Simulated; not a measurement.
How well does each level of theory give the bulk modulus B0 of rock-salt TiN?

Reference value: 288 GPa (measured, temperature not stated, not corrected to a static lattice; as tabulated in Krasnenko and Brik (2013), arXiv:1306.3139).

Task: What do LDA, PBE, PBEsol, r²SCAN, B3LYP (VWN-RPA form), HSE06, PBE0, r²SCAN0, r²SCANh, Hartree–Fock give, and how far is each from the reference?

Result: 
```
level (code)                   value (GPa)  cell (Å³/atom)  difference (%)
-----------------------------  -----------  --------------  --------------
LDA                           320            9.08           +11.1
PBE                           277            9.58            -3.8
PBEsol                        300            9.29            +4.2
r²SCAN                        295            9.48            +2.4
B3LYP (VWN-RPA form)          290            9.58            +0.7
HSE06                         312            9.31            +8.3
PBE0                          314            9.30            +9.0
r²SCAN0                       323            9.28           +12.2
r²SCANh                       307            9.39            +6.6
Hartree–Fock                  336            9.48           +16.7
```

The reference's temperature isn't stated, so close values are not ranked against it.

The measured value isn't corrected to a static lattice, so vibrations enter the comparison. A static lattice is as a rule stiffer than a warm one, by over a tenth in soft solids. The crystal itself was run without spin with LDA, PBE, PBEsol, r²SCAN, B3LYP (VWN-RPA form), HSE06, PBE0, r²SCAN0, r²SCANh, Hartree–Fock; a magnetic state was not tried in these runs. B3LYP (VWN-RPA form), HSE06, PBE0, r²SCAN0, r²SCANh, Hartree–Fock: the run has no spin polarisation, so it can have missed a magnetic state. Each level is taken at its own relaxed cell. Cutoffs and k meshes differ between the levels. The program's density-functional and Hartree–Fock values are scalar-relativistic unless marked +SOC, with PAW data made under PBE.

Differences are worked out from the printed values.

The program is a first-principles code.
